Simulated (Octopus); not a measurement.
# r2SCAN (scalar, in the pseudopotentials, sg15 potentials, pseudopotentials sg15, grid spacing 0.17 angstrom) run of H2S (hydrogen sulfide)

What is the energy change on altering one bond length of H2S (hydrogen sulfide) at r2SCAN (scalar, in the pseudopotentials, sg15 potentials, pseudopotentials sg15, grid spacing 0.17 angstrom)? 

Program for the calculation: Octopus 16.4.

17 further runs of the same task are left out: 15 that didn't finish, 2 set aside as unsound or not needed.

**What is known from experiment.**

For the gas, Raman spectroscopy puts the symmetric stretch ν₁ at 2602 cm⁻¹ at room temperature, in a natural fluid inclusion that also holds CH₄, CO₂ and N₂ [3]. Infrared absorption of H₂S diluted in SF₆ has its characteristic peak at 2625 cm⁻¹ [2]. The first is assigned to ν₁ but lies roughly 10 cm⁻¹ below the value of the isolated molecule, as expected for a dense gas mixture. The second is a maximum within the rotational structure, not a band origin, and does not separate the symmetric from the antisymmetric stretch.

In ice at 10 K, H₂S formed from SO₂ and H atoms absorbs at 2559 cm⁻¹ [1]. A small band at 1860 cm⁻¹ in the deuterium experiment is assigned to the D–S stretch of solid D₂S [1]. Both belong to molecules with neighbours, which lower the stretching frequency, so the gas values suit a free-molecule calculation better. Harmonic S–H frequencies should be expected roughly 4% above the measured fundamentals.

Photofragment excitation of jet-cooled H₂S in argon gives a single rovibronic line, 0₀₀–1₁₀ (upper–lower), at 71877.7 cm⁻¹, and a feature dominated by 1₁₀–0₀₀ at 71916.5 cm⁻¹ [4]. The rotationless band origin lies between them. These lines test energy differences between specific levels, not a vertical excitation energy.

Sources

[1] "Chemical pathways of SO2 with hydrogen atoms on interstellar ice analogues" (2024, arXiv:2411.09129)
[2] "Electrochemical and Infrared Absorption Spectroscopy Detection of SF6 Decomposition Products" (2017, doi:10.3390/s17112627)
[3] "Phase transitions in natural C-O-H-N-S fluid inclusions - implications for gas mixtures and the behavior of solid H2S at low temperatures" (2021, doi:10.1038/s41467-021-27269-6)
[4] "Rotational and nuclear-spin level dependent photodissociation dynamics of H2S" (2021, doi:10.1038/s41467-021-24782-6)

The runs below aren't set against these values.

### 1 The system as given

The species is H2S (3 atoms), meant as a singlet with charge 0. As SMILES, `S`. Geometry: relaxed at PBE0-D4/def2-TZVP.

Bond lengths: S1–H2 1.341 Å, S1–H3 1.341 Å. Angles: H2–S1–H3 92.3°.

### 2 Energy and gradient at r2SCAN (scalar, in the pseudopotentials, sg15 potentials, pseudopotentials sg15, grid spacing 0.17 angstrom)

File geometry.xyz:

```xyz
3

S      0.495500    -0.280600     0.243900
H      0.097900     0.997700     0.162400
H     -0.593400    -0.717100    -0.406300
```

The run is started by

```bash
$ OMP_NUM_THREADS=1 octopus > gs.log
```

The program printed:

```text
Version                : 16.4
************************** Calculation Mode **************************
Input: [CalculationMode = gs]
Input: [SpinComponents = unpolarized]
******************************* Space ********************************
Octopus will run in 3 dimension(s).
Octopus will treat the system as periodic in 0 dimension(s).
Input: [AllElectronType = no]
Input: [PseudopotentialSet = sg15]
Reading Coordinates from geometry.xyz
****************************** Species *******************************
  Species 'S'
    type             : pseudopotential
    file format      : UPF2
    valence charge   : 6.0
    atomic number    :  16
    form on file     : kleinman-bylander
    lmax             : 1
    llocal           : -1
    projectors per l : 2
    total projectors : 4
    application form : kleinman-bylander
    orbitals         :  0
    bound orbitals   :  0
  Species 'H'
    type             : pseudopotential
    file format      : UPF2
    valence charge   : 1.0
    atomic number    :   1
    form on file     : kleinman-bylander
    lmax             : 0
    llocal           : -1
    projectors per l : 2
    total projectors : 2
    application form : kleinman-bylander
    orbitals         :  0
    bound orbitals   :  0
***************************** Symmetries *****************************
Symmetry elements : (sigma)
Symmetry group    : Cs
Input: [CurvMethod = curv_affine]
Input: [DerivativesStencil = stencil_star]
Input: [SmearingFunction = semiconducting]
Input: [SymmetrizeDensity = no]
******************************* States *******************************
Total electronic charge  =        8.000
Number of states         =        4
States block-size        =        4
************************** Parallelization ***************************
Info: Octopus will run in *serial*
******************************** Grid ********************************
Simulation Box:
  Type = minimum
  Radius  [A] =   5.000
Main mesh:
  Spacing [A] = ( 0.170, 0.170, 0.170)    volume/point [A^3] =      0.00491
  # inner mesh =     144959
  # total mesh =     196112
  Grid Cutoff [eV] =  1301.142306    Grid Cutoff [Ry] =    95.632204
Input: [StatesPack = yes]
** Warning:
**   The XCFunctional that you selected does not match the one used
**   to generate the pseudopotentials.
** Warning:
**   MGGA energy functionals is under development.
**   It might not work or produce wrong results.
Input: [StatesOrthogonalization = cholesky_serial]
**************************** Theory Level ****************************
Input: [TheoryLevel = generalized_kohn_sham]
Exchange-correlation:
  Exchange
    Re-regularized SCAN exchange by Furness et al (MGGA)
  Correlation
    Re-regularized SCAN correlation by Furness et al (MGGA)
****************************** Hartree *******************************
Input: [DressedOrbitals = no]
The chosen Poisson solver is 'interpolating scaling functions'
Input: [FilterPotentials = filter_none]
Info: Pseudopotential for S
  Radii for localized parts:
    local part     =  1.2 A
    non-local part =  1.1 A
    orbitals       =  0.0 A
Info: Pseudopotential for H
  Radii for localized parts:
    local part     =  1.0 A
    non-local part =  0.6 A
    orbitals       =  0.0 A
Input: [RelativisticCorrection = non_relativistic]
Input: [DFTULevel = dft_u_none]
Input: [MagneticConstrain = 0]
****************** Approximate memory requirements *******************
Mesh
  global  :       1.5 MiB
  local   :       6.0 MiB
  total   :       7.5 MiB
States
  real    :       6.0 MiB (par_kpoints + par_states + par_domains)
  complex :      12.0 MiB (par_kpoints + par_states + par_domains)
Info: Generating external potential
      done.
Input: [InteractionTiming = timing_exact]
Info: Octopus initialization completed.
Info: Starting calculation mode.
Info: Allocating ground state wave-functions
      Block       1 contains       4 states:       1 -       4
Info: Ground-state allocation done.
**************************** Eigensolver *****************************
Input: [Eigensolver = cg]
Input: [Preconditioner = pre_filter]
Input: [PreconditionerFilterFactor = 0.5000]
Input: [SubspaceDiagonalization = standard]
Input: [MixField = potential] (what to mix during SCF cycles)
Input: [MixingScheme = broyden]
Info: Mixing uses    4 steps and restarts after   20 steps.
Input: [LCAOStart = lcao_states]
Input: [LCAOScaleFactor = 1.000]
Input: [LCAOMaximumOrbitalRadius = 10.58 A]
** Warning:
**   The are no atomic orbitals available, cannot do LCAO.
Info: Unnormalized total charge =      7.985613
Info: Renormalized total charge =      8.000000
Info: Setting up Hamiltonian.
Orthogonalizing wavefunctions.
Info: Ground-state restart information will be written to 'restart/gs'.
Info: SCF using real wavefunctions.
Info: Starting SCF iteration.
*********************** SCF CYCLE ITER #    1 ************************
 etot  =  4.97072377E+02 abs_ev   =  6.61E+03 rel_ev   =  1.31E+01
 ediff =        1.83E+01 abs_dens =  1.40E+01 rel_dens =  1.75E+00
Converged eigenvectors: 0
#  State  Eigenvalue [eV]  Occupation    Error
      1        6.688720    2.000000   ( 2.2E+00)
      2       77.507496    2.000000   ( 3.9E+00)
      3       83.283743    2.000000   ( 4.2E+00)
      4       84.160619    2.000000   ( 4.2E+00)
                                                                     ^
*********************** SCF CYCLE ITER #    2 ************************
 etot  = -3.43495237E+02 abs_ev   =  6.98E+02 rel_ev   =  3.59E+00
 ediff =        3.09E+01 abs_dens =  1.38E+01 rel_dens =  1.72E+00
Converged eigenvectors: 0
#  State  Eigenvalue [eV]  Occupation    Error
      1      -38.773071    2.000000   ( 2.9E-01)
      2      -25.825765    2.000000   ( 7.1E-01)
      3      -22.013319    2.000000   ( 9.2E-01)
      4      -10.730793    2.000000   ( 7.9E-01)
                                                                     ^
[eigenvalue tables of the cycles between left out]
*********************** SCF CYCLE ITER #    3 ************************
 etot  = -3.54963401E+02 abs_ev   =  1.33E+01 rel_ev   =  7.30E-02
 ediff =        4.21E-01 abs_dens =  2.34E+00 rel_dens =  2.92E-01
*********************** SCF CYCLE ITER #    4 ************************
 etot  = -3.26923257E+02 abs_ev   =  4.57E+01 rel_ev   =  3.36E-01
 ediff =        1.03E+00 abs_dens =  1.55E+00 rel_dens =  1.94E-01
*********************** SCF CYCLE ITER #    5 ************************
 etot  = -3.35214870E+02 abs_ev   =  7.81E+00 rel_ev   =  6.11E-02
 ediff =        3.05E-01 abs_dens =  2.68E+00 rel_dens =  3.35E-01
*********************** SCF CYCLE ITER #    6 ************************
 etot  = -3.05801448E+02 abs_ev   =  4.21E+01 rel_ev   =  4.90E-01
 ediff =        1.08E+00 abs_dens =  8.05E-01 rel_dens =  1.01E-01
*********************** SCF CYCLE ITER #    7 ************************
 etot  = -3.04349732E+02 abs_ev   =  7.73E-01 rel_ev   =  9.08E-03
 ediff =        5.33E-02 abs_dens =  1.32E-01 rel_dens =  1.65E-02
*********************** SCF CYCLE ITER #    8 ************************
 etot  = -3.10803762E+02 abs_ev   =  8.93E+00 rel_ev   =  9.49E-02
 ediff =        2.37E-01 abs_dens =  2.01E-01 rel_dens =  2.51E-02
*********************** SCF CYCLE ITER #    9 ************************
 etot  = -3.11791515E+02 abs_ev   =  7.05E-01 rel_ev   =  7.44E-03
 ediff =        3.63E-02 abs_dens =  1.29E-01 rel_dens =  1.62E-02
*********************** SCF CYCLE ITER #   10 ************************
 etot  = -3.10805561E+02 abs_ev   =  1.22E+00 rel_ev   =  1.30E-02
 ediff =        3.62E-02 abs_dens =  5.46E-02 rel_dens =  6.83E-03
*********************** SCF CYCLE ITER #   11 ************************
 etot  = -3.10328455E+02 abs_ev   =  3.51E-01 rel_ev   =  3.77E-03
 ediff =        1.75E-02 abs_dens =  4.09E-02 rel_dens =  5.12E-03
*********************** SCF CYCLE ITER #   12 ************************
 etot  = -3.10475889E+02 abs_ev   =  3.61E-01 rel_ev   =  3.86E-03
 ediff =        5.42E-03 abs_dens =  1.89E-02 rel_dens =  2.37E-03
*********************** SCF CYCLE ITER #   13 ************************
 etot  = -3.10574321E+02 abs_ev   =  1.65E-01 rel_ev   =  1.76E-03
 ediff =        3.62E-03 abs_dens =  4.85E-03 rel_dens =  6.06E-04
*********************** SCF CYCLE ITER #   14 ************************
 etot  = -3.10594068E+02 abs_ev   =  3.39E-03 rel_ev   =  3.62E-05
 ediff =        7.26E-04 abs_dens =  6.15E-03 rel_dens =  7.68E-04
*********************** SCF CYCLE ITER #   15 ************************
 etot  = -3.10589895E+02 abs_ev   =  2.65E-02 rel_ev   =  2.83E-04
 ediff =        1.53E-04 abs_dens =  3.02E-03 rel_dens =  3.77E-04
*********************** SCF CYCLE ITER #   16 ************************
 etot  = -3.10557552E+02 abs_ev   =  4.09E-02 rel_ev   =  4.37E-04
 ediff =        1.19E-03 abs_dens =  2.02E-03 rel_dens =  2.53E-04
*********************** SCF CYCLE ITER #   17 ************************
 etot  = -3.10522958E+02 abs_ev   =  3.97E-02 rel_ev   =  4.24E-04
 ediff =        1.27E-03 abs_dens =  2.74E-03 rel_dens =  3.42E-04
*********************** SCF CYCLE ITER #   18 ************************
 etot  = -3.10514381E+02 abs_ev   =  1.26E-02 rel_ev   =  1.35E-04
 ediff =        3.15E-04 abs_dens =  4.27E-04 rel_dens =  5.34E-05
*********************** SCF CYCLE ITER #   19 ************************
 etot  = -3.10515418E+02 abs_ev   =  2.34E-03 rel_ev   =  2.50E-05
 ediff =        3.81E-05 abs_dens =  1.60E-04 rel_dens =  2.00E-05
*********************** SCF CYCLE ITER #   20 ************************
 etot  = -3.10517805E+02 abs_ev   =  2.99E-03 rel_ev   =  3.19E-05
 ediff =        8.77E-05 abs_dens =  2.45E-04 rel_dens =  3.06E-05
*********************** SCF CYCLE ITER #   21 ************************
 etot  = -3.10519861E+02 abs_ev   =  2.48E-03 rel_ev   =  2.65E-05
 ediff =        7.56E-05 abs_dens =  1.68E-04 rel_dens =  2.10E-05
*********************** SCF CYCLE ITER #   22 ************************
 etot  = -3.10519806E+02 abs_ev   =  3.28E-04 rel_ev   =  3.50E-06
 ediff =        2.02E-06 abs_dens =  4.09E-05 rel_dens =  5.12E-06
*********************** SCF CYCLE ITER #   23 ************************
 etot  = -3.10519548E+02 abs_ev   =  4.25E-04 rel_ev   =  4.54E-06
 ediff =        9.50E-06 abs_dens =  2.55E-05 rel_dens =  3.19E-06
*********************** SCF CYCLE ITER #   24 ************************
 etot  = -3.10519219E+02 abs_ev   =  5.03E-04 rel_ev   =  5.37E-06
 ediff =        1.21E-05 abs_dens =  2.81E-05 rel_dens =  3.51E-06
*********************** SCF CYCLE ITER #   25 ************************
 etot  = -3.10519300E+02 abs_ev   =  8.38E-05 rel_ev   =  8.96E-07
 ediff =        2.97E-06 abs_dens =  5.41E-06 rel_dens =  6.76E-07
Converged eigenvectors: 0
#  State  Eigenvalue [eV]  Occupation    Error
      1      -19.447763    2.000000   ( 6.0E-07)
      2      -11.433219    2.000000   ( 2.7E-06)
      3       -9.394832    2.000000   ( 7.7E-07)
      4       -6.523273    2.000000   ( 2.5E-06)
                                                                     ^
*********************** SCF CYCLE ITER #   26 ************************
 etot  = -3.10519307E+02 abs_ev   =  4.35E-08 rel_ev   =  4.65E-10
 ediff =        2.57E-07 abs_dens =  1.57E-06 rel_dens =  1.97E-07
Converged eigenvectors: 0
#  State  Eigenvalue [eV]  Occupation    Error
      1      -19.447763    2.000000   ( 3.6E-07)
      2      -11.433218    2.000000   ( 2.6E-07)
      3       -9.394833    2.000000   ( 5.4E-07)
      4       -6.523273    2.000000   ( 2.7E-07)
                                                                     ^
Info: SCF converged in   26 iterations
** Warning:
**   Some of the states are not fully converged!
Info: Number of matrix-vector products:       1133
Octopus emitted 3 warnings.
Octopus used 1 experimental feature:
  Since you used one or more experimental features, results are likely
  wrong and should not  be considered as valid scientific data.  Check
  or contact the octopus developers for details.
```

It took 24 s on 1 thread of Arm Neoverse V2, shared host; peak memory 0.15 GiB.

[end of part 1 of 2]
